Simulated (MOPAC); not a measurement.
Input file for MOPAC: PM7 on CH2O (SMILES C=O).

```
PM7 1SCF PRECISE CHARGE=0 THREADS=1
CH2O

C      0.35369503 1     0.06697859 1    -0.32921508 1
O      1.08376514 1    -0.66806895 1     0.27787216 1
H      0.20414094 1    -0.03381530 1    -1.42102299 1
H     -0.20388032 1     0.87851390 1     0.17369570 1
```

It printed:

```
*******************************************************************************
 **                                                                           **
 **                              MOPAC v23.2.5                                **
 **                                                                           **
 *******************************************************************************
 ** MOPAC's Digital Object Identifier: https://doi.org/10.5281/zenodo.6511958 **
 **                                                                           **
 ** Please cite the open-source release paper for use of this MOPAC version:  **
 ** J. E. Moussa and J. J. P. Stewart (2026)                                  **
 ** MOPAC: An open-source semiempirical molecular orbital program             **
 ** J. Open Source Softw., 11(119), 8025, https://doi.org/10.21105/joss.08025 **
 *******************************************************************************

                              PM7 CALCULATION RESULTS

 *******************************************************************************
 *  PM7        - The PM7 Hamiltonian to be used
 *
 *
 *
 *                 CHARGE ON SYSTEM = 0
 *
 *
 *
 *  PRECISE    - TIGHTER CRITERIA TO BE USED
 *  1SCF       - DO 1 SCF AND THEN STOP
 *  THREADS=1  - MULTI-THREADING NOT USED
 *  T=         - A TIME OF 172800.0 SECONDS REQUESTED
 *  DUMP=N     - RESTART FILE WRITTEN EVERY 7200.0 SECONDS REQUESTED
 *******************************************************************************
PM7 1SCF PRECISE CHARGE=0 THREADS=1
 CH2O

   ATOM   CHEMICAL          X               Y               Z
  NUMBER   SYMBOL      (ANGSTROMS)     (ANGSTROMS)     (ANGSTROMS)

     1       C          0.35369503  *   0.06697859  *  -0.32921508  *
     2       O          1.08376514  *  -0.66806895  *   0.27787216  *
     3       H          0.20414094  *  -0.03381530  *  -1.42102299  *
     4       H         -0.20388032  *   0.87851390  *   0.17369570  *



          CARTESIAN COORDINATES

    NO.       ATOM           X           Y           Z

     1         C          0.3537      0.0670     -0.3292
     2         O          1.0838     -0.6681      0.2779
     3         H          0.2041     -0.0338     -1.4210
     4         H         -0.2039      0.8785      0.1737

 General Reference for PM7:
 "Optimization of Parameters for Semiempirical Methods VI: More Modifications to the
 NDDO Approximations and Re-optimization of Parameters", J. J. P. Stewart, J. Mol. Mod., 1:32, 19 (2013)
 https://link.springer.com/article/10.1007/s00894-012-1667-x

           Empirical Formula: C H2 O  =     4 atoms



      MOLECULAR POINT GROUP   :   C2v


      RHF CALCULATION, NO. OF DOUBLY OCCUPIED LEVELS = 6


 -------------------------------------------------------------------------------
 PM7 1SCF PRECISE CHARGE=0 THREADS=1
 CH2O



     1SCF WAS SPECIFIED, SO BFGS WAS NOT USED
     SCF FIELD WAS ACHIEVED


                              PM7 CALCULATION
                                                       MOPAC v23.2.5 Linux




          FINAL HEAT OF FORMATION =        -25.39740 KCAL/MOL =    -106.26274 KJ/MOL


          COSMO AREA              =         60.69 SQUARE ANGSTROMS
          COSMO VOLUME            =         42.58 CUBIC ANGSTROMS

          IONIZATION POTENTIAL    =         10.325489 EV
          HOMO LUMO ENERGIES (EV) =        -10.325  0.446
          NO. OF FILLED LEVELS    =          6
          MOLECULAR WEIGHT        =         30.0262         POINT GROUP:  C2v

          MOLECULAR DIMENSIONS (Angstroms)

            Atom       Atom       Distance
            H     3    O     2     2.01551
            H     4    H     3     1.66410
            H     4    C     1     0.00021


          SCF CALCULATIONS        =          1





   ATOM   CHEMICAL          X               Y               Z
  NUMBER   SYMBOL      (ANGSTROMS)     (ANGSTROMS)     (ANGSTROMS)

     1       C          0.35369503  *   0.06697859  *  -0.32921508  *
     2       O          1.08376514  *  -0.66806895  *   0.27787216  *
     3       H          0.20414094  *  -0.03381530  *  -1.42102299  *
     4       H         -0.20388032  *   0.87851390  *   0.17369570  *

                             CARTESIAN COORDINATES

   1    C        0.353695030     0.066978590    -0.329215080
   2    O        1.083765140    -0.668068950     0.277872160
   3    H        0.204140940    -0.033815300    -1.421022990
   4    H       -0.203880320     0.878513900     0.173695700


           Empirical Formula: C H2 O  =     4 atoms



      MOLECULAR POINT GROUP   :   C2v


                  EIGENVALUES
 -31.22155 -22.97168 -16.75715 -14.92358 -14.18971 -10.32549   0.44635   4.36936
   4.89686   4.98383


              NET ATOMIC CHARGES AND DIPOLE CONTRIBUTIONS

  ATOM NO.   TYPE          CHARGE      No. of ELECS.   s-Pop       p-Pop
    1          C           0.202075        3.7979     1.15503     2.64290
    2          O          -0.401959        6.4020     1.87619     4.52577
    3          H           0.099956        0.9000     0.90004
    4          H           0.099928        0.9001     0.90007
 DIPOLE           X         Y         Z       TOTAL
 POINT-CHG.    -1.749     1.760    -1.455     2.876
 HYBRID         0.132    -0.132     0.110     0.217
 SUM           -1.617     1.628    -1.345     2.660


          ATOMIC ORBITAL ELECTRON POPULATIONS

     Atom    s        px        py        pz
    1  C   1.15503   0.77877   0.85175   1.01237
    2  O   1.87619   1.32692   1.44467   1.75418
    3  H   0.90004
    4  H   0.90007

 **********************
 *                    *
 * JOB ENDED NORMALLY *
 *                    *
 **********************




 == MOPAC DONE ==
```

The run finished.

Cost: very roughly 0.020 core-seconds.
